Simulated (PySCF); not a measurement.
# FNa (SMILES [F][Na]): PBE/STO-6G

Aim: the vertical singlet–triplet gap of FNa at PBE/STO-6G, from 2 runs. Input form: a Python script.

The calculation is run with PySCF 2.14.0.

### Step 1. The system as given

The species is FNa (2 atoms), typed as a singlet with charge 0. As SMILES, `[F][Na]`. The shape is that of a PBE0-D4/def2-TZVP optimisation.

Bond lengths: F1–Na2 1.922 Å.

### Step 2. The energy at PBE/STO-6G

calc.py reads:

```python
from pyscf import gto, dft

molecule = gto.M(
    atom=[
    ('F', (-0.804100, 0.240100, -0.422400)),
    ('Na', (0.833600, -0.300300, 0.426500)),
],
    verbose=4,
    max_memory=1860,
    basis='sto-6g',
)

myscf = dft.RKS(molecule, xc='pbe')
myscf.grids.level = 5
myscf.conv_tol = 1e-10
myscf.kernel()
if not myscf.converged:
    myscf = myscf.newton().run(myscf.mo_coeff, myscf.mo_occ)

e_final = myscf.e_tot
print('Final energy', e_final)
```

Launch:

```console
$ OMP_NUM_THREADS=1 python calc.py
```

Output:

```text
PySCF version 2.14.0

[INPUT] num. atoms = 2
[INPUT] num. electrons = 20
[INPUT] charge = 0
[INPUT] spin (= nelec alpha-beta = 2S) = 0
[INPUT] symmetry False subgroup None
[INPUT] Mole.unit = angstrom
[INPUT] Symbol           X                Y                Z      unit          X                Y                Z       unit  Magmom
[INPUT]  1 F     -0.804100000000   0.240100000000  -0.422400000000 AA   -1.519528776763   0.453723242508  -0.798220315016 Bohr   0.0
[INPUT]  2 Na     0.833600000000  -0.300300000000   0.426500000000 AA    1.575275697437  -0.567484755207   0.805968192127 Bohr   0.0

nuclear repulsion = 27.2549436184577
number of shells = 8
number of NR pGTOs = 84
number of NR cGTOs = 14
basis = sto-6g
ecp = {}

******** <class 'pyscf.dft.rks.RKS'> ********
method = RKS
initial guess = minao
damping factor = 0
level_shift factor = 0
DIIS = <class 'pyscf.scf.diis.CDIIS'>
diis_start_cycle = 1
diis_space = 8
diis_damp = 0
SCF conv_tol = 1e-10
SCF conv_tol_grad = None
SCF max_cycles = 50
direct_scf = True
direct_scf_tol = 1e-13
XC library pyscf.dft.libxc version 7.0.0
    S. Lehtola, C. Steigemann, M. J.T. Oliveira, and M. A.L. Marques.,  SoftwareX 7, 1–5 (2018)
XC functionals = pbe
    J. P. Perdew, K. Burke, and M. Ernzerhof.,  Phys. Rev. Lett. 77, 3865 (1996)
    J. P. Perdew, K. Burke, and M. Ernzerhof.,  Phys. Rev. Lett. 78, 1396 (1997)
    J. P. Perdew, K. Burke, and M. Ernzerhof.,  Phys. Rev. Lett. 77, 3865 (1996)
    J. P. Perdew, K. Burke, and M. Ernzerhof.,  Phys. Rev. Lett. 78, 1396 (1997)
radial grids:
    Treutler-Ahlrichs [JCP 102, 346 (1995); DOI:10.1063/1.469408] (M4) radial grids

becke partition: Becke, JCP 88, 2547 (1988); DOI:10.1063/1.454033
pruning grids: <function nwchem_prune>
grids dens level: 5
symmetrized grids: False
atomic radii adjust function: <function treutler_atomic_radii_adjust>
small_rho_cutoff = 0
Set gradient conv threshold to 1e-05
Initial guess from minao.
tot grids = 84480
init E= -260.497077786108
  HOMO = -0.460878581417356  LUMO = 0.0900568237617974  gap/eV = 14.99172
cycle= 1 E= -260.544035828825  delta_E= -0.047  |g|= 0.451  |ddm|= 1.13

WARN: HOMO 0.36547628407224 == LUMO 0.365477072934425

cycle= 2 E= -256.00924138388  delta_E= 4.53  |g|= 3.85  |ddm|= 4.97
  HOMO = 0.227262594619975  LUMO = 0.254011262265944  gap/eV = 0.72787
cycle= 3 E= -260.470330812185  delta_E= -4.46  |g|= 0.754  |ddm|= 4.17
  HOMO = 0.158826383850411  LUMO = 0.251750646573279  gap/eV = 2.52860
cycle= 4 E= -260.670929292597  delta_E= -0.201  |g|= 0.0765  |ddm|=  1.2
  HOMO = 0.169003176772639  LUMO = 0.250495333596771  gap/eV = 2.21751
cycle= 5 E= -260.671139173193  delta_E= -0.00021  |g|= 0.0512  |ddm|= 0.0685
  HOMO = 0.159608143428866  LUMO = 0.249404826842112  gap/eV = 2.44349
cycle= 6 E= -260.672444747532  delta_E= -0.00131  |g|= 0.0127  |ddm|= 0.092
  HOMO = 0.156557639481565  LUMO = 0.249748560653358  gap/eV = 2.53585
cycle= 7 E= -260.672524474309  delta_E= -7.97e-05  |g|= 0.000662  |ddm|= 0.0306
  HOMO = 0.15671781395948  LUMO = 0.249735142248024  gap/eV = 2.53113
cycle= 8 E= -260.672524717412  delta_E= -2.43e-07  |g|= 5.55e-06  |ddm|= 0.00167
  HOMO = 0.156719138168503  LUMO = 0.249735419216474  gap/eV = 2.53110
cycle= 9 E= -260.672524717421  delta_E= -8.64e-12  |g|= 1.32e-07  |ddm|= 7.58e-06
  HOMO = 0.156719124005412  LUMO = 0.249735446312351  gap/eV = 2.53110
Extra cycle  E= -260.67252471742  delta_E= 1.14e-13  |g|= 1.8e-07  |ddm|= 4.43e-07
converged SCF energy = -260.67252471742
Final energy -260.6725247174204
```

It took 2.3 s on 1 thread of Intel Xeon Platinum 8259CL at 2.50GHz (Skylake/Cascade Lake), shared host; peak memory 0.16 GiB.

### Step 3. The triplet

calc.py reads:

```python
from pyscf import gto, dft

mol = gto.Mole()
mol.atom = '''
F     -1.519529     0.453723    -0.798220
Na     1.575276    -0.567485     0.805968
'''
mol.basis = 'sto-6g'
mol.unit = 'bohr'
mol.spin = 2
mol.max_memory = 1860
mol.verbose = 3
mol.build()

myscf = dft.UKS(mol, xc='pbe')
myscf.conv_tol = 1e-10
myscf.grids.level = 5
myscf.kernel()
if not myscf.converged:
    myscf = myscf.newton().run(myscf.mo_coeff, myscf.mo_occ)

e_tot = myscf.e_tot
print(f'total energy: {e_tot:.8f} hartree')
```

Launch:

```console
$ OMP_NUM_THREADS=1 python calc.py
```

Output:

```text
WARN: HOMO 0.0900568166050228 >= LUMO -0.460878566865731

WARN: HOMO 0.29943422410277 >= LUMO -0.156056029542134

WARN: HOMO 0.301626886391992 >= LUMO -0.161586073886469

WARN: HOMO 0.301025142233069 >= LUMO -0.161790321049688

WARN: HOMO 0.300991547536405 >= LUMO -0.161397051709153

WARN: HOMO 0.300993634541528 >= LUMO -0.161413788838692

WARN: HOMO 0.300993465174416 >= LUMO -0.161413224599984

WARN: HOMO 0.300993464261735 >= LUMO -0.161413230939208

converged SCF energy = -260.420290757106  <S^2> = 2.0002181  2S+1 = 3.0001454
total energy: -260.42029076 hartree
```

It took 2.6 s on 1 thread of Intel Xeon Platinum 8259CL at 2.50GHz (Skylake/Cascade Lake), shared host; peak memory 0.17 GiB.

### Step 4. Summary of results

Level: PBE/STO-6G.

```
                                        quantity          value
                           singlet: total energy  -260.67252 Eh
                          singlet: dipole moment         5.45 D
                           triplet: total energy  -260.42029 Eh
                          triplet: dipole moment         1.50 D
                                   triplet: ⟨S²⟩          2.000
vertical energy of the triplet above the singlet       6.864 eV
```

In words: At this shape the triplet lies 6.86 eV (662 kJ/mol) above the singlet.
